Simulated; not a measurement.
SiO2 (rutile, P4_2/mnm), PBE (plane waves, PAW), all energies at zero smearing, with the estimated change up to a 700 eV cutoff added, with one set of potentials and settings (totals compare only within such a set). Cell of 6 atoms (2 Si, 4 O): -3547.045 eV.

| element | reference phase | E (eV/atom) |
|---|---|---|
| Si | Fd-3m, 2 atoms in the cell | -635.8096 |
| O | C2/m, 4 atoms in the cell, spin-polarised | -565.0000 |

Formation energy per atom, worked out: (-3547.045 − 2×(-635.8096) − 4×(-565.0000))/6 = -2.571 eV/atom (-248 kJ per mol of atoms), at 0 K, without zero-point energy or fitted corrections.

Measured, for comparison: ΔH_f (eV/atom) -3.03 [room temperature; 298 K; as given in Tim J B Holland, Eleanor C R Green, Roger Powell, Journal of Petrology (2018), doi:10.1093/petrology/egy048] against -2.57. The calculation is for a static lattice.

This is a known high-pressure phase of the composition, computed here at zero pressure and temperature. The cell was relaxed with PBE under the symmetry of its start; phonons on a q-mesh show no instability. The references are the lowest solids computed at this level, not always the standard phases (solids in place of the gases).

Potentials: the later of the program's two PAW sets.
